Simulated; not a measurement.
# BH4 (doublet): HSE06, B2PLYP, RPA-PBE over a scan of the distance B1–H4 along a hydrogen transfer, cc-pVDZ

Aim: run BH4 (doublet) with these functionals over a scan of the distance B1–H4 along a hydrogen transfer, and hold them against the top wave-function level at the same points.

The runs use an electronic-structure code, Gaussian basis; cc-pVDZ, all electrons in the functionals, frozen cores in the correlation of double hybrids and RPA.

The runs, in order: HSE06, B2PLYP, RPA-PBE, at 1.110 Å; 1.194 Å; 1.235 Å; 1.276 Å; 1.317 Å; 1.358 Å; 1.399 Å; 1.440 Å; 1.481 Å.

2 further runs of the same task are left out: 2 for a known fault of the program.

### Step 1. The system

The geometry derives from fragments relaxed apart (PBE0/def2-TZVP) and kept rigid, so it is no stationary point. A hydrogen atom is moved between rigid fragments.

5 atoms, charge 0, spin multiplicity 2.

Atoms are counted from 1 here; the program's logs count them from 0.

Bond lengths: B1–H2 1.193 Å, B1–H3 1.193 Å, B1–H4 1.193 Å. Angles: H2–B1–H3 120.0°, H2–B1–H4 120.0°, H3–B1–H4 120.0°.

No dispersion term is added. HSE06 is the plane-wave form.

The geometry shown and the zero of energy belong to the point 1.194 Å. The yardstick, FCI, and other wave-function levels (R restricted, U unrestricted, valence and pair active spaces) come from earlier runs.

### Step 2. HSE06, 1.110 Å

in.yaml

```yaml
crystal:
  periodic: [false, false, false]
  atoms:
    - {symbol: B, position_ang: [-0.145495, 0.000000, 0.000000]}
    - {symbol: H, position_ang: [-0.742228, 1.033571, 0.000000]}
    - {symbol: H, position_ang: [-0.742228, -1.033571, 0.000000]}
    - {symbol: H, position_ang: [0.964505, 0.000000, 0.000000]}
    - {symbol: H, position_ang: [2.080505, 0.000000, 0.000000]}
basis:
  gaussian: {orbitals: cc-pVDZ}
magnetization: {spin_polarized: true, initial_magnetization: 1}
hamiltonian: {xc: {name: HSE06}}
```

Launch:

```
> dft run in.yaml --threads 1 --pin off --events-out ev --progress --plain --max-ram 2816MiB --backend cpu
```

Output, cut to the lines that bear on the results:

```text
Functional definition: HSE06
  name "HSE06"
  cite "Heyd, Scuseria & Ernzerhof, J. Chem. Phys. 118, 8207 (2003) doi:10.1063/1.1564060"
  cite "Krukau, Vydrov, Izmaylov & Scuseria, J. Chem. Phys. 125, 224106 (2006) doi:10.1063/1.2404663"
  cite "Heyd & Scuseria, J. Chem. Phys. 120, 7274 (2004) doi:10.1063/1.1668634"
  cite "Ernzerhof & Perdew, J. Chem. Phys. 109, 3313 (1998) doi:10.1063/1.476928"
  cite "Perdew, Burke & Ernzerhof, Phys. Rev. Lett. 77, 3865 (1996) doi:10.1103/PhysRevLett.77.3865"
  parent pbe
[...]
  # The whole range is PBE's own exchange, as in plane waves. The composition of these papers is wPBEh.
[...]
386 factors; their error is unknown
34 factors; integrals over basis functions are off by at most 4.3e-6 eV
[...]
mean field -735.48630340 eV, -27.0286231193 hartree, gradient 7.4e-6 eV, S^2 0.752731; 0 other end points of the search recorded, 0 dependent functions left out
reference -735.48633493 eV, -27.0286242781 hartree; 5, 4 occupied and 29, 30 virtual orbitals, 386 factors
Total energy: -735.48633493 eV, -27.0286242781 hartree
```

It took 0.55 s on 1 thread of AMD EPYC 7R13, shared host.

From the report: ⟨S²⟩ of the determinant 0.753 (pure doublet: 0.75).

### Step 3. HSE06, 1.194 Å

in.yaml

```yaml
crystal:
  periodic: [false, false, false]
  atoms:
    - {symbol: B, position_ang: [-0.151163, 0.000000, 0.000000]}
    - {symbol: H, position_ang: [-0.747896, 1.033571, 0.000000]}
    - {symbol: H, position_ang: [-0.747896, -1.033571, 0.000000]}
    - {symbol: H, position_ang: [1.042302, 0.000000, 0.000000]}
    - {symbol: H, position_ang: [2.074837, 0.000000, 0.000000]}
basis:
  gaussian: {orbitals: cc-pVDZ}
magnetization: {spin_polarized: true, initial_magnetization: 1}
hamiltonian: {xc: {name: HSE06}}
```

Launched as before.

Output, cut to the lines that bear on the results:

```text
Functional definition: HSE06
  name "HSE06"
  cite "Heyd, Scuseria & Ernzerhof, J. Chem. Phys. 118, 8207 (2003) doi:10.1063/1.1564060"
  cite "Krukau, Vydrov, Izmaylov & Scuseria, J. Chem. Phys. 125, 224106 (2006) doi:10.1063/1.2404663"
  cite "Heyd & Scuseria, J. Chem. Phys. 120, 7274 (2004) doi:10.1063/1.1668634"
  cite "Ernzerhof & Perdew, J. Chem. Phys. 109, 3313 (1998) doi:10.1063/1.476928"
[...]
  # The whole range is PBE's own exchange, as in plane waves. The composition of these papers is wPBEh.
[...]
386 factors; their error is unknown
34 factors; integrals over basis functions are off by at most 4.3e-6 eV
[...]
mean field -735.64040582 eV, -27.0342862788 hartree, gradient 1.2e-5 eV, S^2 0.753861; 1 other end points of the search recorded, 0 dependent functions left out
reference -735.64043734 eV, -27.0342874371 hartree; 5, 4 occupied and 29, 30 virtual orbitals, 386 factors
Total energy: -735.64043734 eV, -27.0342874371 hartree
```

It took 0.64 s on 1 thread of AMD EPYC 7R13, shared host.

From the report: ⟨S²⟩ of the determinant 0.754 (pure doublet: 0.75).

### Step 4. HSE06, 1.235 Å

in.yaml

```yaml
crystal:
  periodic: [false, false, false]
  atoms:
    - {symbol: B, position_ang: [-0.153983, 0.000000, 0.000000]}
    - {symbol: H, position_ang: [-0.750717, 1.033571, 0.000000]}
    - {symbol: H, position_ang: [-0.750717, -1.033571, 0.000000]}
    - {symbol: H, position_ang: [1.081017, 0.000000, 0.000000]}
    - {symbol: H, position_ang: [2.072017, 0.000000, 0.000000]}
basis:
  gaussian: {orbitals: cc-pVDZ}
magnetization: {spin_polarized: true, initial_magnetization: 1}
hamiltonian: {xc: {name: HSE06}}
```

Launched as before.

Output, cut to the lines that bear on the results:

```text
Functional definition: HSE06
  name "HSE06"
  cite "Heyd, Scuseria & Ernzerhof, J. Chem. Phys. 118, 8207 (2003) doi:10.1063/1.1564060"
  cite "Krukau, Vydrov, Izmaylov & Scuseria, J. Chem. Phys. 125, 224106 (2006) doi:10.1063/1.2404663"
  cite "Heyd & Scuseria, J. Chem. Phys. 120, 7274 (2004) doi:10.1063/1.1668634"
  cite "Ernzerhof & Perdew, J. Chem. Phys. 109, 3313 (1998) doi:10.1063/1.476928"
[...]
  # The whole range is PBE's own exchange, as in plane waves. The composition of these papers is wPBEh.
[...]
386 factors; their error is unknown
35 factors; integrals over basis functions are off by at most 4.3e-6 eV
[...]
mean field -735.66302719 eV, -27.0351175988 hartree, gradient 1.5e-5 eV, S^2 0.754488; 1 other end points of the search recorded, 0 dependent functions left out
reference -735.66305877 eV, -27.0351187596 hartree; 5, 4 occupied and 29, 30 virtual orbitals, 386 factors
Total energy: -735.66305877 eV, -27.0351187596 hartree
```

Run time: 0.55 s. Hardware: 1 thread of AMD EPYC 7R13, shared host.

From the report: ⟨S²⟩ of the determinant 0.754 (pure doublet: 0.75).

From 1.194 Å: -0.5 kcal/mol.

### Step 5. HSE06, 1.276 Å

in.yaml

```yaml
crystal:
  periodic: [false, false, false]
  atoms:
    - {symbol: B, position_ang: [-0.156768, 0.000000, 0.000000]}
    - {symbol: H, position_ang: [-0.753501, 1.033571, 0.000000]}
    - {symbol: H, position_ang: [-0.753501, -1.033571, 0.000000]}
    - {symbol: H, position_ang: [1.119232, 0.000000, 0.000000]}
    - {symbol: H, position_ang: [2.069232, 0.000000, 0.000000]}
basis:
  gaussian: {orbitals: cc-pVDZ}
magnetization: {spin_polarized: true, initial_magnetization: 1}
hamiltonian: {xc: {name: HSE06}}
```

The command is unchanged.

Output, cut to the lines that bear on the results:

```text
Functional definition: HSE06
  name "HSE06"
  cite "Heyd, Scuseria & Ernzerhof, J. Chem. Phys. 118, 8207 (2003) doi:10.1063/1.1564060"
  cite "Krukau, Vydrov, Izmaylov & Scuseria, J. Chem. Phys. 125, 224106 (2006) doi:10.1063/1.2404663"
  cite "Heyd & Scuseria, J. Chem. Phys. 120, 7274 (2004) doi:10.1063/1.1668634"
  cite "Ernzerhof & Perdew, J. Chem. Phys. 109, 3313 (1998) doi:10.1063/1.476928"
[...]
  # The whole range is PBE's own exchange, as in plane waves. The composition of these papers is wPBEh.
[...]
386 factors; their error is unknown
34 factors; integrals over basis functions are off by at most 4.3e-6 eV
[...]
mean field -735.66234884 eV, -27.0350926701 hartree, gradient 1.8e-5 eV, S^2 0.755077; 1 other end points of the search recorded, 0 dependent functions left out
reference -735.66238054 eV, -27.0350938349 hartree; 5, 4 occupied and 29, 30 virtual orbitals, 386 factors
Total energy: -735.66238054 eV, -27.0350938349 hartree
```

Run time: 0.64 s. Hardware: 1 thread of AMD EPYC 7R13, shared host.

From the report: ⟨S²⟩ of the determinant 0.755 (pure doublet: 0.75).

From 1.194 Å: -0.5 kcal/mol.

### Step 6. HSE06, 1.317 Å

in.yaml

```yaml
crystal:
  periodic: [false, false, false]
  atoms:
    - {symbol: B, position_ang: [-0.159552, 0.000000, 0.000000]}
    - {symbol: H, position_ang: [-0.756285, 1.033571, 0.000000]}
    - {symbol: H, position_ang: [-0.756285, -1.033571, 0.000000]}
    - {symbol: H, position_ang: [1.157448, 0.000000, 0.000000]}
    - {symbol: H, position_ang: [2.066448, 0.000000, 0.000000]}
basis:
  gaussian: {orbitals: cc-pVDZ}
magnetization: {spin_polarized: true, initial_magnetization: 1}
hamiltonian: {xc: {name: HSE06}}
```

The command is unchanged.

Output, cut to the lines that bear on the results:

```text
Functional definition: HSE06
  name "HSE06"
  cite "Heyd, Scuseria & Ernzerhof, J. Chem. Phys. 118, 8207 (2003) doi:10.1063/1.1564060"
  cite "Krukau, Vydrov, Izmaylov & Scuseria, J. Chem. Phys. 125, 224106 (2006) doi:10.1063/1.2404663"
  cite "Heyd & Scuseria, J. Chem. Phys. 120, 7274 (2004) doi:10.1063/1.1668634"
  cite "Ernzerhof & Perdew, J. Chem. Phys. 109, 3313 (1998) doi:10.1063/1.476928"
[...]
  # The whole range is PBE's own exchange, as in plane waves. The composition of these papers is wPBEh.
[...]
386 factors; their error is unknown
34 factors; integrals over basis functions are off by at most 4.3e-6 eV
[...]
mean field -735.64472475 eV, -27.0344449965 hartree, gradient 2.0e-5 eV, S^2 0.755556; 1 other end points of the search recorded, 0 dependent functions left out
reference -735.64475657 eV, -27.0344461659 hartree; 5, 4 occupied and 29, 30 virtual orbitals, 386 factors
Total energy: -735.64475657 eV, -27.0344461659 hartree
```

It took 0.61 s on 1 thread of AMD EPYC 7R13, shared host.

From the report: ⟨S²⟩ of the determinant 0.756 (pure doublet: 0.75).

From 1.194 Å: -0.1 kcal/mol.

### Step 7. HSE06, 1.358 Å

in.yaml

```yaml
crystal:
  periodic: [false, false, false]
  atoms:
    - {symbol: B, position_ang: [-0.162336, 0.000000, 0.000000]}
    - {symbol: H, position_ang: [-0.759069, 1.033571, 0.000000]}
    - {symbol: H, position_ang: [-0.759069, -1.033571, 0.000000]}
    - {symbol: H, position_ang: [1.195664, 0.000000, 0.000000]}
    - {symbol: H, position_ang: [2.063664, 0.000000, 0.000000]}
basis:
  gaussian: {orbitals: cc-pVDZ}
magnetization: {spin_polarized: true, initial_magnetization: 1}
hamiltonian: {xc: {name: HSE06}}
```

The command is unchanged.

Output, cut to the lines that bear on the results:

```text
Functional definition: HSE06
  name "HSE06"
  cite "Heyd, Scuseria & Ernzerhof, J. Chem. Phys. 118, 8207 (2003) doi:10.1063/1.1564060"
  cite "Krukau, Vydrov, Izmaylov & Scuseria, J. Chem. Phys. 125, 224106 (2006) doi:10.1063/1.2404663"
  cite "Heyd & Scuseria, J. Chem. Phys. 120, 7274 (2004) doi:10.1063/1.1668634"
  cite "Ernzerhof & Perdew, J. Chem. Phys. 109, 3313 (1998) doi:10.1063/1.476928"
[...]
  # The whole range is PBE's own exchange, as in plane waves. The composition of these papers is wPBEh.
[...]
386 factors; their error is unknown
34 factors; integrals over basis functions are off by at most 4.3e-6 eV
[...]
mean field -735.61309636 eV, -27.0332826748 hartree, gradient 2.1e-5 eV, S^2 0.755844; 1 other end points of the search recorded, 0 dependent functions left out
reference -735.61312828 eV, -27.0332838478 hartree; 5, 4 occupied and 29, 30 virtual orbitals, 386 factors
Total energy: -735.61312828 eV, -27.0332838478 hartree
```

Wall time 0.64 s (1 thread of AMD EPYC 7R13, shared host).

From the report: ⟨S²⟩ of the determinant 0.756 (pure doublet: 0.75).

From 1.194 Å: +0.6 kcal/mol.

### Step 8. HSE06, 1.399 Å

in.yaml

```yaml
crystal:
  periodic: [false, false, false]
  atoms:
    - {symbol: B, position_ang: [-0.165120, 0.000000, 0.000000]}
    - {symbol: H, position_ang: [-0.761854, 1.033571, 0.000000]}
    - {symbol: H, position_ang: [-0.761854, -1.033571, 0.000000]}
    - {symbol: H, position_ang: [1.233880, 0.000000, 0.000000]}
    - {symbol: H, position_ang: [2.060880, 0.000000, 0.000000]}
basis:
  gaussian: {orbitals: cc-pVDZ}
magnetization: {spin_polarized: true, initial_magnetization: 1}
hamiltonian: {xc: {name: HSE06}}
```

Same command.

Output, cut to the lines that bear on the results:

```text
Functional definition: HSE06
  name "HSE06"
  cite "Heyd, Scuseria & Ernzerhof, J. Chem. Phys. 118, 8207 (2003) doi:10.1063/1.1564060"
  cite "Krukau, Vydrov, Izmaylov & Scuseria, J. Chem. Phys. 125, 224106 (2006) doi:10.1063/1.2404663"
  cite "Heyd & Scuseria, J. Chem. Phys. 120, 7274 (2004) doi:10.1063/1.1668634"
  cite "Ernzerhof & Perdew, J. Chem. Phys. 109, 3313 (1998) doi:10.1063/1.476928"
[...]
  # The whole range is PBE's own exchange, as in plane waves. The composition of these papers is wPBEh.
[...]
386 factors; their error is unknown
34 factors; integrals over basis functions are off by at most 4.3e-6 eV
[...]
mean field -735.56690769 eV, -27.0315852723 hartree, gradient 2.2e-5 eV, S^2 0.755885; 1 other end points of the search recorded, 0 dependent functions left out
reference -735.56693963 eV, -27.0315864461 hartree; 5, 4 occupied and 29, 30 virtual orbitals, 386 factors
Total energy: -735.56693963 eV, -27.0315864461 hartree
```

Run time: 0.58 s. Hardware: 1 thread of AMD EPYC 7R13, shared host.

From the report: ⟨S²⟩ of the determinant 0.756 (pure doublet: 0.75).

From 1.194 Å: +1.7 kcal/mol.

### Step 9. HSE06, 1.440 Å

in.yaml

```yaml
crystal:
  periodic: [false, false, false]
  atoms:
    - {symbol: B, position_ang: [-0.167904, 0.000000, 0.000000]}
    - {symbol: H, position_ang: [-0.764638, 1.033571, 0.000000]}
    - {symbol: H, position_ang: [-0.764638, -1.033571, 0.000000]}
    - {symbol: H, position_ang: [1.272096, 0.000000, 0.000000]}
    - {symbol: H, position_ang: [2.058096, 0.000000, 0.000000]}
basis:
  gaussian: {orbitals: cc-pVDZ}
magnetization: {spin_polarized: true, initial_magnetization: 1}
hamiltonian: {xc: {name: HSE06}}
```

Launched as before.

Output, cut to the lines that bear on the results:

```text
Functional definition: HSE06
  name "HSE06"
  cite "Heyd, Scuseria & Ernzerhof, J. Chem. Phys. 118, 8207 (2003) doi:10.1063/1.1564060"
  cite "Krukau, Vydrov, Izmaylov & Scuseria, J. Chem. Phys. 125, 224106 (2006) doi:10.1063/1.2404663"
  cite "Heyd & Scuseria, J. Chem. Phys. 120, 7274 (2004) doi:10.1063/1.1668634"
  cite "Ernzerhof & Perdew, J. Chem. Phys. 109, 3313 (1998) doi:10.1063/1.476928"
[...]
  # The whole range is PBE's own exchange, as in plane waves. The composition of these papers is wPBEh.
[...]
386 factors; their error is unknown
34 factors; integrals over basis functions are off by at most 4.3e-6 eV
[...]
mean field -735.50152551 eV, -27.0291825218 hartree, gradient 7.1e-6 eV, S^2 0.755674; 1 other end points of the search recorded, 0 dependent functions left out
reference -735.50155733 eV, -27.0291836911 hartree; 5, 4 occupied and 29, 30 virtual orbitals, 386 factors
Total energy: -735.50155733 eV, -27.0291836911 hartree
```

It took 0.67 s on 1 thread of AMD EPYC 7R13, shared host.

From the report: ⟨S²⟩ of the determinant 0.756 (pure doublet: 0.75).

From 1.194 Å: +3.2 kcal/mol.

### Step 10. HSE06, 1.481 Å

in.yaml

```yaml
crystal:
  periodic: [false, false, false]
  atoms:
    - {symbol: B, position_ang: [-0.170689, 0.000000, 0.000000]}
    - {symbol: H, position_ang: [-0.767422, 1.033571, 0.000000]}
    - {symbol: H, position_ang: [-0.767422, -1.033571, 0.000000]}
    - {symbol: H, position_ang: [1.310311, 0.000000, 0.000000]}
    - {symbol: H, position_ang: [2.055311, 0.000000, 0.000000]}
basis:
  gaussian: {orbitals: cc-pVDZ}
magnetization: {spin_polarized: true, initial_magnetization: 1}
hamiltonian: {xc: {name: HSE06}}
```

Same command.

Output, cut to the lines that bear on the results:

```text
Functional definition: HSE06
  name "HSE06"
  cite "Heyd, Scuseria & Ernzerhof, J. Chem. Phys. 118, 8207 (2003) doi:10.1063/1.1564060"
  cite "Krukau, Vydrov, Izmaylov & Scuseria, J. Chem. Phys. 125, 224106 (2006) doi:10.1063/1.2404663"
  cite "Heyd & Scuseria, J. Chem. Phys. 120, 7274 (2004) doi:10.1063/1.1668634"
  cite "Ernzerhof & Perdew, J. Chem. Phys. 109, 3313 (1998) doi:10.1063/1.476928"
[...]
  # The whole range is PBE's own exchange, as in plane waves. The composition of these papers is wPBEh.
[...]
386 factors; their error is unknown
34 factors; integrals over basis functions are off by at most 4.3e-6 eV
[...]
mean field -735.40769606 eV, -27.0257343529 hartree, gradient 6.2e-6 eV, S^2 0.755257; 1 other end points of the search recorded, 0 dependent functions left out
reference -735.40772757 eV, -27.0257355111 hartree; 5, 4 occupied and 29, 30 virtual orbitals, 386 factors
Total energy: -735.40772757 eV, -27.0257355111 hartree
```

Wall time 0.91 s (1 thread of AMD EPYC 7R13, shared host).

From the report: ⟨S²⟩ of the determinant 0.755 (pure doublet: 0.75).

From 1.194 Å: +5.4 kcal/mol.

[end of part 1 of 3]
